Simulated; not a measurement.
# CHSi2 (doublet): PBE, r2SCAN, PBE0, B3LYP, wB97M-V, B2PLYP, RPA-PBE over vertical spin and charge gaps, cc-pVTZ, part 2 of 3

Gaussian basis; cc-pVTZ, all electrons in the functionals, frozen cores in the correlation of double hybrids and RPA.

### Step 14. B3LYP, charge 0, doublet

in.yaml reads:

```yaml
crystal:
  periodic: [false, false, false]
  atoms:
    - {symbol: C, position_ang: [0.000000, -1.019685, -0.022090]}
    - {symbol: Si, position_ang: [0.000000, 0.224506, 1.173019]}
    - {symbol: Si, position_ang: [0.000000, 0.212592, -1.258864]}
    - {symbol: H, position_ang: [0.000000, -0.028750, 2.655246]}
basis:
  gaussian: {orbitals: cc-pVTZ}
magnetization: {spin_polarized: true, initial_magnetization: 1}
hamiltonian: {xc: {name: B3LYP}}
```

Command:

```sh
$ dft run in.yaml --threads 2 --pin off --events-out ev --progress --plain --max-ram 24576MiB --backend cuda --devices 0, --max-vram 18GiB
```

Standard output, cut to the lines that bear on the results:

```text
Functional definition: B3LYP
  name "B3LYP"
  cite "Stephens, Devlin, Chabalowski & Frisch, J. Phys. Chem. 98, 11623 (1994) doi:10.1021/j100096a001"
  cite "Becke, Phys. Rev. A 38, 3098 (1988) doi:10.1103/PhysRevA.38.3098"
  cite "Lee, Yang & Parr, Phys. Rev. B 37, 785 (1988) doi:10.1103/PhysRevB.37.785"
  cite "Vosko, Wilk & Nusair, Can. J. Phys. 58, 1200 (1980) doi:10.1139/p80-159"
[...]
792 factors; their error is unknown
[...]
mean field -16805.65774274 eV, -617.5965307619 hartree, gradient 4.4e-5 eV, S^2 0.773979; 0 other end points of the search recorded, 0 dependent functions left out
reference -16805.65793935 eV, -617.5965379870 hartree; 18, 17 occupied and 94, 95 virtual orbitals, 792 factors
Total energy: -16805.65793935 eV, -617.5965379870 hartree
```

Wall time 2 s (1 × H100 (card shared with other runs) with 2 threads of AMD EPYC 7R13, shared host); peak host memory 0.78 GiB.

From the report: ⟨S²⟩ of the determinant 0.774 (pure doublet: 0.75).

### Step 15. B3LYP, charge 0, quartet

in.yaml, as its differences from that of step 14:

```diff
@@ -9,3 +9,3 @@
   gaussian: {orbitals: cc-pVTZ}
-magnetization: {spin_polarized: true, initial_magnetization: 1}
+magnetization: {spin_polarized: true, initial_magnetization: 3}
 hamiltonian: {xc: {name: B3LYP}}
```

The command is unchanged.

Standard output, cut to the lines that bear on the results:

```text
Functional definition: B3LYP
  name "B3LYP"
  cite "Stephens, Devlin, Chabalowski & Frisch, J. Phys. Chem. 98, 11623 (1994) doi:10.1021/j100096a001"
  cite "Becke, Phys. Rev. A 38, 3098 (1988) doi:10.1103/PhysRevA.38.3098"
  cite "Lee, Yang & Parr, Phys. Rev. B 37, 785 (1988) doi:10.1103/PhysRevB.37.785"
  cite "Vosko, Wilk & Nusair, Can. J. Phys. 58, 1200 (1980) doi:10.1139/p80-159"
[...]
792 factors; their error is unknown
[...]
mean field -16803.01209283 eV, -617.4993049207 hartree, gradient 9.9e-6 eV, S^2 3.781265; 7 other end points of the search recorded, 0 dependent functions left out
reference -16803.01229782 eV, -617.4993124541 hartree; 19, 16 occupied and 93, 96 virtual orbitals, 792 factors
Total energy: -16803.01229782 eV, -617.4993124541 hartree
```

Wall time 3.4 s (1 × H100 (card shared with other runs) with 2 threads of AMD EPYC 7R13, shared host); peak host memory 0.8 GiB.

From the report: ⟨S²⟩ of the determinant 3.781 (pure quartet: 3.75).

From charge 0, doublet: +255.3 kJ/mol.

### Step 16. B3LYP, charge 1, singlet

in.yaml, as its differences from that of step 15:

```diff
@@ -9,3 +9,4 @@
   gaussian: {orbitals: cc-pVTZ}
-magnetization: {spin_polarized: true, initial_magnetization: 3}
+total_charge: 1
+magnetization: {spin_polarized: true, initial_magnetization: 0}
 hamiltonian: {xc: {name: B3LYP}}
```

Command:

```sh
$ dft run in.yaml --threads 1 --pin off --events-out ev --progress --plain --max-ram 4096MiB --backend cpu
```

Standard output, cut to the lines that bear on the results:

```text
Functional definition: B3LYP
  name "B3LYP"
  cite "Stephens, Devlin, Chabalowski & Frisch, J. Phys. Chem. 98, 11623 (1994) doi:10.1021/j100096a001"
  cite "Becke, Phys. Rev. A 38, 3098 (1988) doi:10.1103/PhysRevA.38.3098"
  cite "Lee, Yang & Parr, Phys. Rev. B 37, 785 (1988) doi:10.1103/PhysRevB.37.785"
  cite "Vosko, Wilk & Nusair, Can. J. Phys. 58, 1200 (1980) doi:10.1139/p80-159"
[...]
792 factors; their error is unknown
[...]
mean field -16797.52042385 eV, -617.2974898083 hartree, gradient 1.3e-5 eV, S^2 0.099561; 4 other end points of the search recorded, 0 dependent functions left out
reference -16797.52063907 eV, -617.2974977175 hartree; 17, 17 occupied and 95, 95 virtual orbitals, 792 factors
Total energy: -16797.52063907 eV, -617.2974977175 hartree
```

Run time: 13 s. Hardware: 1 thread of AMD EPYC 7R13, shared host; peak memory 0.33 GiB.

From the report: ⟨S²⟩ of the determinant 0.100 (pure singlet: 0.00).

From charge 0, doublet: +785.1 kJ/mol.

### Step 17. B3LYP, charge 1, triplet

in.yaml, as its differences from that of step 16:

```diff
@@ -10,3 +10,3 @@
 total_charge: 1
-magnetization: {spin_polarized: true, initial_magnetization: 0}
+magnetization: {spin_polarized: true, initial_magnetization: 2}
 hamiltonian: {xc: {name: B3LYP}}
```

Command:

```sh
$ dft run in.yaml --threads 2 --pin off --events-out ev --progress --plain --max-ram 24576MiB --backend cuda --devices 0, --max-vram 18GiB
```

Standard output, cut to the lines that bear on the results:

```text
Functional definition: B3LYP
  name "B3LYP"
  cite "Stephens, Devlin, Chabalowski & Frisch, J. Phys. Chem. 98, 11623 (1994) doi:10.1021/j100096a001"
  cite "Becke, Phys. Rev. A 38, 3098 (1988) doi:10.1103/PhysRevA.38.3098"
  cite "Lee, Yang & Parr, Phys. Rev. B 37, 785 (1988) doi:10.1103/PhysRevB.37.785"
  cite "Vosko, Wilk & Nusair, Can. J. Phys. 58, 1200 (1980) doi:10.1139/p80-159"
[...]
792 factors; their error is unknown
[...]
mean field -16796.77490445 eV, -617.2700924755 hartree, gradient 1.3e-5 eV, S^2 2.026244; 1 other end points of the search recorded, 0 dependent functions left out
reference -16796.77511969 eV, -617.2701003856 hartree; 18, 16 occupied and 94, 96 virtual orbitals, 792 factors
Total energy: -16796.77511969 eV, -617.2701003856 hartree
```

It took 3.1 s on 1 × H100 (card shared with other runs) with 2 threads of AMD EPYC 7R13, shared host; peak host memory 0.78 GiB.

From the report: ⟨S²⟩ of the determinant 2.026 (pure triplet: 2.00).

From charge 0, doublet: +857.1 kJ/mol.

### Step 18. wB97M-V, charge 0, doublet

in.yaml, as its differences from that of step 17:

```diff
@@ -9,4 +9,4 @@
   gaussian: {orbitals: cc-pVTZ}
-total_charge: 1
-magnetization: {spin_polarized: true, initial_magnetization: 2}
-hamiltonian: {xc: {name: B3LYP}}
+magnetization: {spin_polarized: true, initial_magnetization: 1}
+hamiltonian: {xc: {name: wB97M-V}}
+output: {forces: true, orbitals: {seedname: orbitals}}
```

The command is unchanged.

Standard output:

```text
Functional definition: wB97M-V
  name "wB97M-V"
  cite "Mardirossian & Head-Gordon, J. Chem. Phys. 144, 214110 (2016) doi:10.1063/1.4952647"
  cite "Becke, J. Chem. Phys. 107, 8554 (1997) doi:10.1063/1.475007"
  cite "Vydrov & Van Voorhis, J. Chem. Phys. 133, 244103 (2010) doi:10.1063/1.3521275"
  # Of w^i u^j: cxij and so on, Table III.
  parameter omega = 0.3/bohr
  parameter cx = 0.15
  parameter cx01 = 1.007
  parameter cx10 = 0.259
  parameter css00 = 0.443
  parameter css04 = -1.437
  parameter css10 = -4.535
  parameter css20 = -3.390
  parameter css43 = 4.278
  parameter cos00 = 1.000
  parameter cos10 = 1.358
  parameter cos20 = 2.924
  parameter cos21 = -8.812
  parameter cos60 = -1.390
  parameter cos61 = 9.142
  parameter b = 6.0
  parameter c = 0.01
  gx(w, u) = 1 - cx + cx01*u + cx10*w
  gss(w, u) = css00 + css04*u^4 + css10*w + css20*w^2 + css43*w^4*u^3
  gos(w, u) = cos00 + cos10*w + (cos20 + cos21*u)*w^2 + (cos60 + cos61*u)*w^6
  exchange = spin_sum(e_x_unif_sr(omega)*gx(b97_w, b97_u_x)) + cx*exact_x_sr(omega) + exact_x_lr(omega)
  correlation = spin_sum(e_c_pw_mod_same_spin*gss(b97_w, b97_u_same))
      + integral(e_c_pw_mod_opposite_spin*gos(b97_w_opposite, b97_u_opposite)) + vv10(b, c)
792 factors; their error is unknown
164 factors; integrals over basis functions are off by at most 3.6e-5 eV
mean field evaluation 1: about -16795.5716 eV, gradient 3.9e1 eV
mean field evaluation 2: about -16786.0642 eV, gradient 5.1e1 eV
mean field evaluation 4: about -16803.1709 eV, gradient 1.5e0 eV
mean field evaluation 8: about -16803.2113 eV, gradient 1.8e-1 eV
mean field evaluation 16: about -16803.2338 eV, gradient 4.8e-3 eV
mean field -16803.23384912 eV, -617.5074543141 hartree, gradient 5.9e-5 eV, S^2 0.770938; 0 other end points of the search recorded, 0 dependent functions left out
the calculation of the forces begins
reference -16803.23388519 eV, -617.5074556399 hartree; 18, 17 occupied and 94, 95 virtual orbitals, 792 factors
Total energy: -16803.23388519 eV, -617.5074556399 hartree
Atom 0 at     0.000000    -1.019685    -0.022090 Å, force     0.000000     0.126752    -0.097567 eV/Å
Atom 1 at     0.000000     0.224506     1.173019 Å, force     0.000000     0.010865     0.284751 eV/Å
Atom 2 at     0.000000     0.212592    -1.258864 Å, force    -0.000000    -0.127473    -0.104958 eV/Å
Atom 3 at     0.000000    -0.028750     2.655246 Å, force    -0.000000    -0.010144    -0.082226 eV/Å
Dipole moment:     0.000000     0.296441     0.062118 e Å
```

Run time: 4.8 s. Hardware: 1 × H100 (card shared with other runs) with 2 threads of AMD EPYC 7R13, shared host; peak host memory 0.85 GiB.

From the report: ⟨S²⟩ of the determinant 0.771 (pure doublet: 0.75).

### Step 19. wB97M-V, charge 0, quartet

in.yaml, as its differences from that of step 18:

```diff
@@ -9,4 +9,4 @@
   gaussian: {orbitals: cc-pVTZ}
-magnetization: {spin_polarized: true, initial_magnetization: 1}
+magnetization: {spin_polarized: true, initial_magnetization: 3}
 hamiltonian: {xc: {name: wB97M-V}}
-output: {forces: true, orbitals: {seedname: orbitals}}
+output: {orbitals: {seedname: orbitals}}
```

Same command.

Standard output, cut to the lines that bear on the results:

```text
Functional definition: wB97M-V
  name "wB97M-V"
  cite "Mardirossian & Head-Gordon, J. Chem. Phys. 144, 214110 (2016) doi:10.1063/1.4952647"
  cite "Becke, J. Chem. Phys. 107, 8554 (1997) doi:10.1063/1.475007"
  cite "Vydrov & Van Voorhis, J. Chem. Phys. 133, 244103 (2010) doi:10.1063/1.3521275"
  # Of w^i u^j: cxij and so on, Table III.
[...]
  gx(w, u) = 1 - cx + cx01*u + cx10*w
[...]
      + integral(e_c_pw_mod_opposite_spin*gos(b97_w_opposite, b97_u_opposite)) + vv10(b, c)
792 factors; their error is unknown
164 factors; integrals over basis functions are off by at most 3.6e-5 eV
[...]
mean field -16800.29953892 eV, -617.3996204034 hartree, gradient 9.1e-6 eV, S^2 3.775007; 5 other end points of the search recorded, 0 dependent functions left out
reference -16800.29957447 eV, -617.3996217098 hartree; 19, 16 occupied and 93, 96 virtual orbitals, 792 factors
Total energy: -16800.29957447 eV, -617.3996217098 hartree
```

It took 5.5 s on 1 × H100 (card shared with other runs) with 2 threads of AMD EPYC 7R13, shared host; peak host memory 0.89 GiB.

From the report: ⟨S²⟩ of the determinant 3.775 (pure quartet: 3.75).

From charge 0, doublet: +283.1 kJ/mol.

### Step 20. wB97M-V, charge 1, singlet

in.yaml, as its differences from that of step 19:

```diff
@@ -9,3 +9,4 @@
   gaussian: {orbitals: cc-pVTZ}
-magnetization: {spin_polarized: true, initial_magnetization: 3}
+total_charge: 1
+magnetization: {spin_polarized: true, initial_magnetization: 0}
 hamiltonian: {xc: {name: wB97M-V}}
```

Command:

```sh
$ dft run in.yaml --threads 1 --pin off --events-out ev --progress --plain --max-ram 4096MiB --backend cpu
```

Standard output, cut to the lines that bear on the results:

```text
Functional definition: wB97M-V
  name "wB97M-V"
  cite "Mardirossian & Head-Gordon, J. Chem. Phys. 144, 214110 (2016) doi:10.1063/1.4952647"
  cite "Becke, J. Chem. Phys. 107, 8554 (1997) doi:10.1063/1.475007"
  cite "Vydrov & Van Voorhis, J. Chem. Phys. 133, 244103 (2010) doi:10.1063/1.3521275"
  # Of w^i u^j: cxij and so on, Table III.
[...]
  gx(w, u) = 1 - cx + cx01*u + cx10*w
[...]
      + integral(e_c_pw_mod_opposite_spin*gos(b97_w_opposite, b97_u_opposite)) + vv10(b, c)
792 factors; their error is unknown
164 factors; integrals over basis functions are off by at most 3.6e-5 eV
[...]
mean field -16795.27484752 eV, -617.2149664001 hartree, gradient 1.5e-5 eV, S^2 0.000000; 2 other end points of the search recorded, 0 dependent functions left out
reference -16795.27488536 eV, -617.2149677909 hartree; 17, 17 occupied and 95, 95 virtual orbitals, 792 factors
Total energy: -16795.27488536 eV, -617.2149677909 hartree
```

It took 27 s on 1 thread of AMD EPYC 7R13, shared host; peak memory 0.46 GiB.

From the report: ⟨S²⟩ of the determinant 0.000 (pure singlet: 0.00).

From charge 0, doublet: +767.9 kJ/mol.

### Step 21. wB97M-V, charge 1, triplet

in.yaml, as its differences from that of step 20:

```diff
@@ -10,3 +10,3 @@
 total_charge: 1
-magnetization: {spin_polarized: true, initial_magnetization: 0}
+magnetization: {spin_polarized: true, initial_magnetization: 2}
 hamiltonian: {xc: {name: wB97M-V}}
```

Command:

```sh
$ dft run in.yaml --threads 2 --pin off --events-out ev --progress --plain --max-ram 24576MiB --backend cuda --devices 0, --max-vram 18GiB
```

Standard output, cut to the lines that bear on the results:

```text
Functional definition: wB97M-V
  name "wB97M-V"
  cite "Mardirossian & Head-Gordon, J. Chem. Phys. 144, 214110 (2016) doi:10.1063/1.4952647"
  cite "Becke, J. Chem. Phys. 107, 8554 (1997) doi:10.1063/1.475007"
  cite "Vydrov & Van Voorhis, J. Chem. Phys. 133, 244103 (2010) doi:10.1063/1.3521275"
  # Of w^i u^j: cxij and so on, Table III.
[...]
  gx(w, u) = 1 - cx + cx01*u + cx10*w
[...]
      + integral(e_c_pw_mod_opposite_spin*gos(b97_w_opposite, b97_u_opposite)) + vv10(b, c)
792 factors; their error is unknown
164 factors; integrals over basis functions are off by at most 3.6e-5 eV
[...]
mean field -16794.33826483 eV, -617.1805476211 hartree, gradient 2.7e-5 eV, S^2 2.025730; 1 other end points of the search recorded, 0 dependent functions left out
reference -16794.33830287 eV, -617.1805490193 hartree; 18, 16 occupied and 94, 96 virtual orbitals, 792 factors
Total energy: -16794.33830287 eV, -617.1805490193 hartree
```

Run time: 3.4 s. Hardware: 1 × H100 (card shared with other runs) with 2 threads of AMD EPYC 7R13, shared host; peak host memory 0.89 GiB.

From the report: ⟨S²⟩ of the determinant 2.026 (pure triplet: 2.00).

From charge 0, doublet: +858.3 kJ/mol.

### Step 22. B2PLYP, charge 0, doublet

in.yaml, as its differences from that of step 21:

```diff
@@ -9,5 +9,4 @@
   gaussian: {orbitals: cc-pVTZ}
-total_charge: 1
-magnetization: {spin_polarized: true, initial_magnetization: 2}
-hamiltonian: {xc: {name: wB97M-V}}
-output: {orbitals: {seedname: orbitals}}
+magnetization: {spin_polarized: true, initial_magnetization: 1}
+hamiltonian: {xc: {name: B2PLYP}}
+correlation: {electrons: outside_noble_gas}
```

Same command.

Standard output, cut to the lines that bear on the results:

```text
Functional definition: B2PLYP
  name "B2PLYP"
  cite "Grimme, J. Chem. Phys. 124, 034108 (2006) doi:10.1063/1.2148954"
  cite "Becke, Phys. Rev. A 38, 3098 (1988) doi:10.1103/PhysRevA.38.3098"
  cite "Lee, Yang & Parr, Phys. Rev. B 37, 785 (1988) doi:10.1103/PhysRevB.37.785"
[...]
675 factors; integrals over basis functions are off by at most 1.2e-3 eV
[...]
mean field -16794.00723578 eV, -617.1683825280 hartree, gradient 6.6e-6 eV, S^2 0.812131; 2 other end points of the search recorded, 0 dependent functions left out
11 core orbitals not correlated: weight in the atoms' cores, before any rotation towards them, 1.000 or more for the frozen orbitals, at most 0.000 for the correlated occupied ones
reference -16794.00736110 eV, -617.1683871333 hartree; 7, 6 occupied and 94, 95 virtual orbitals, 675 factors
second order -11.89526436 eV of doubles, -0.00000000 eV of singles
Total energy: -16797.21908247 eV, -617.2864157169 hartree
```

Wall time 4.5 s (1 × H100 (card shared with other runs) with 2 threads of AMD EPYC 7R13, shared host); peak host memory 0.77 GiB.

From the report: ⟨S²⟩ of the determinant 0.812 (pure doublet: 0.75).

### Step 23. B2PLYP, charge 0, quartet

in.yaml, as its differences from that of step 22:

```diff
@@ -9,3 +9,3 @@
   gaussian: {orbitals: cc-pVTZ}
-magnetization: {spin_polarized: true, initial_magnetization: 1}
+magnetization: {spin_polarized: true, initial_magnetization: 3}
 hamiltonian: {xc: {name: B2PLYP}}
```

Same command.

Standard output, cut to the lines that bear on the results:

```text
Functional definition: B2PLYP
  name "B2PLYP"
  cite "Grimme, J. Chem. Phys. 124, 034108 (2006) doi:10.1063/1.2148954"
  cite "Becke, Phys. Rev. A 38, 3098 (1988) doi:10.1103/PhysRevA.38.3098"
  cite "Lee, Yang & Parr, Phys. Rev. B 37, 785 (1988) doi:10.1103/PhysRevB.37.785"
[...]
675 factors; integrals over basis functions are off by at most 1.2e-3 eV
[...]
mean field -16791.40528439 eV, -617.0727625781 hartree, gradient 7.3e-6 eV, S^2 3.842818; 9 other end points of the search recorded, 0 dependent functions left out
11 core orbitals not correlated: weight in the atoms' cores, before any rotation towards them, 1.000 or more for the frozen orbitals, at most 0.000 for the correlated occupied ones
reference -16791.40541517 eV, -617.0727673842 hartree; 8, 5 occupied and 93, 96 virtual orbitals, 675 factors
second order -11.41363988 eV of doubles, -0.00000000 eV of singles
Total energy: -16794.48709794 eV, -617.1860171370 hartree
```

Run time: 6 s. Hardware: 1 × H100 (card shared with other runs) with 2 threads of AMD EPYC 7R13, shared host; peak host memory 0.78 GiB.

From the report: ⟨S²⟩ of the determinant 3.843 (pure quartet: 3.75).

From charge 0, doublet: +263.6 kJ/mol.

### Step 24. B2PLYP, charge 1, singlet

in.yaml, as its differences from that of step 23:

```diff
@@ -9,3 +9,4 @@
   gaussian: {orbitals: cc-pVTZ}
-magnetization: {spin_polarized: true, initial_magnetization: 3}
+total_charge: 1
+magnetization: {spin_polarized: true, initial_magnetization: 0}
 hamiltonian: {xc: {name: B2PLYP}}
```

Command:

```sh
$ dft run in.yaml --threads 1 --pin off --events-out ev --progress --plain --max-ram 4096MiB --backend cpu
```

Standard output, cut to the lines that bear on the results:

```text
Functional definition: B2PLYP
  name "B2PLYP"
  cite "Grimme, J. Chem. Phys. 124, 034108 (2006) doi:10.1063/1.2148954"
  cite "Becke, Phys. Rev. A 38, 3098 (1988) doi:10.1103/PhysRevA.38.3098"
  cite "Lee, Yang & Parr, Phys. Rev. B 37, 785 (1988) doi:10.1103/PhysRevB.37.785"
[...]
675 factors; integrals over basis functions are off by at most 1.2e-3 eV
[...]
mean field -16786.06261638 eV, -616.8764231499 hartree, gradient 3.9e-6 eV, S^2 0.392768; 8 other end points of the search recorded, 0 dependent functions left out
11 core orbitals not correlated: weight in the atoms' cores, before any rotation towards them, 1.000 or more for the frozen orbitals, at most 0.000 for the correlated occupied ones
reference -16786.06275308 eV, -616.8764281735 hartree; 6, 6 occupied and 95, 95 virtual orbitals, 675 factors
second order -11.35172868 eV of doubles, -0.00000000 eV of singles
Total energy: -16789.12771982 eV, -616.9890636238 hartree
```

Wall time 22 s (1 thread of AMD EPYC 7R13, shared host); peak memory 0.33 GiB.

From the report: ⟨S²⟩ of the determinant 0.393 (pure singlet: 0.00).

From charge 0, doublet: +780.7 kJ/mol.

### Step 25. B2PLYP, charge 1, triplet

in.yaml, as its differences from that of step 24:

```diff
@@ -10,3 +10,3 @@
 total_charge: 1
-magnetization: {spin_polarized: true, initial_magnetization: 0}
+magnetization: {spin_polarized: true, initial_magnetization: 2}
 hamiltonian: {xc: {name: B2PLYP}}
```

Command:

```sh
$ dft run in.yaml --threads 2 --pin off --events-out ev --progress --plain --max-ram 24576MiB --backend cuda --devices 0, --max-vram 18GiB
```

Standard output, cut to the lines that bear on the results:

```text
Functional definition: B2PLYP
  name "B2PLYP"
  cite "Grimme, J. Chem. Phys. 124, 034108 (2006) doi:10.1063/1.2148954"
  cite "Becke, Phys. Rev. A 38, 3098 (1988) doi:10.1103/PhysRevA.38.3098"
  cite "Lee, Yang & Parr, Phys. Rev. B 37, 785 (1988) doi:10.1103/PhysRevB.37.785"
[...]
675 factors; integrals over basis functions are off by at most 1.2e-3 eV
[...]
mean field -16785.50211406 eV, -616.8558250698 hartree, gradient 6.9e-6 eV, S^2 2.068810; 4 other end points of the search recorded, 0 dependent functions left out
11 core orbitals not correlated: weight in the atoms' cores, before any rotation towards them, 1.000 or more for the frozen orbitals, at most 0.000 for the correlated occupied ones
reference -16785.50225060 eV, -616.8558300876 hartree; 7, 5 occupied and 94, 96 virtual orbitals, 675 factors
second order -10.62889905 eV of doubles, -0.00000000 eV of singles
Total energy: -16788.37205335 eV, -616.9612933933 hartree
```

Wall time 3.3 s (1 × H100 (card shared with other runs) with 2 threads of AMD EPYC 7R13, shared host); peak host memory 0.79 GiB.

From the report: ⟨S²⟩ of the determinant 2.069 (pure triplet: 2.00).

From charge 0, doublet: +853.6 kJ/mol.

### Step 26. RPA-PBE, charge 0, doublet

in.yaml, as its differences from that of step 25:

```diff
@@ -9,5 +9,4 @@
   gaussian: {orbitals: cc-pVTZ}
-total_charge: 1
-magnetization: {spin_polarized: true, initial_magnetization: 2}
-hamiltonian: {xc: {name: B2PLYP}}
-correlation: {electrons: outside_noble_gas}
+magnetization: {spin_polarized: true, initial_magnetization: 1}
+hamiltonian: {xc: {name: PBE}}
+correlation: {method: rpa, electrons: outside_noble_gas}
```

The command is unchanged.

Standard output, cut to the lines that bear on the results:

```text
Functional definition: PBE
  name "PBE"
  cite "Perdew, Burke & Ernzerhof, Phys. Rev. Lett. 77, 3865 (1996) doi:10.1103/PhysRevLett.77.3865"
  parent pbe
[...]
675 factors; integrals over basis functions are off by at most 1.2e-3 eV
[...]
mean field -16795.33825739 eV, -617.2172966699 hartree, gradient 3.1e-6 eV, S^2 0.765108; 3 other end points of the search recorded, 0 dependent functions left out
11 core orbitals not correlated: weight in the atoms' cores, before any rotation towards them, 1.000 or more for the frozen orbitals, at most 0.000 for the correlated occupied ones
reference -16766.36753978 eV, -616.1526424349 hartree; 7, 6 occupied and 94, 95 virtual orbitals, 675 factors
Total energy: -16782.91634412 eV, -616.7607997771 hartree
```

Run time: 8.5 s. Hardware: 1 × H100 (card shared with other runs) with 2 threads of AMD EPYC 7R13, shared host; peak host memory 0.85 GiB.

From the report: ⟨S²⟩ of the determinant 0.765 (pure doublet: 0.75).

(Continued in part 3 of 3.)
